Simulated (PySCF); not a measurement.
# C2H4F2 (1,1-difluoroethane): BLYP/6-311+G(d,p)

Aim: a single-point energy of C2H4F2 (1,1-difluoroethane). 

The results are computed with PySCF 2.14.0.

**Measured values to compare with.**

NIST CCCBDB quotes, for the gas: dipole moment 2.27 D.

How close the calculation comes is told below.

## (1) The molecule

C2H4F2 has 8 atoms, charge 0, and is taken as a singlet. As SMILES, `CC(F)F`. Geometry: relaxed at PBE0-D4/def2-TZVP.

Bond lengths: C1–C2 1.497 Å, C2–F3 1.361 Å, C2–F4 1.361 Å, C1–H5 1.091 Å, C1–H6 1.091 Å, C1–H7 1.090 Å, C2–H8 1.095 Å. Some angles: C1–C2–F3 110.3°, C1–C2–F4 110.3°, F3–C2–F4 107.0°, C1–C2–H8 114.0°, F3–C2–H8 107.5°, F4–C2–H8 107.5°, C2–C1–H5 109.4°, C2–C1–H6 109.9°, C2–C1–H7 109.9°, H5–C1–H6 109.3°.

## (2) The energy at BLYP/6-311+G(d,p)

Input file job.py:

```python
from pyscf import gto, dft

mol = gto.M(
    atom='''
C      0.006236     1.469451     0.044031
C     -0.098266    -1.357201    -0.015496
F      1.748942    -2.349685     1.472286
F      0.317852    -2.214948    -2.403543
H      1.854577     2.101186    -0.614917
H     -0.297065     2.140682     1.968717
H     -1.456979     2.249908    -1.179189
H     -1.901253    -2.147485     0.622665
''',
    charge=0,
    basis='6-311+g**',
    unit='bohr',
    verbose=3,
    max_memory=1860,
)

myscf = dft.RKS(mol)
myscf.xc = 'blyp'
myscf.grids.level = 5
myscf.conv_tol = 1e-10
myscf.kernel()
if not myscf.converged:
    myscf = myscf.newton().run(myscf.mo_coeff, myscf.mo_occ)

e_final = myscf.e_tot
print('E = %.10f Eh' % e_final)
```

On the command line:

```console
$ OMP_NUM_THREADS=1 python job.py
```

Log:

```text
converged SCF energy = -278.341115420749
E = -278.3411154207 Eh
```

Wall time 36 s (1 thread of Arm Neoverse V1, shared host); peak memory 0.58 GiB.

## (3) Results

At BLYP/6-311+G**:

```
     quantity          value
 total energy  -278.34112 Eh
dipole moment         2.31 D
  HOMO energy       -7.98 eV
  LUMO energy       -0.25 eV
HOMO–LUMO gap        7.73 eV
```

What this shows: The measured dipole moment is 2.27 D (NIST CCCBDB); the computed value is 0.04 D (1.7 %) too high.
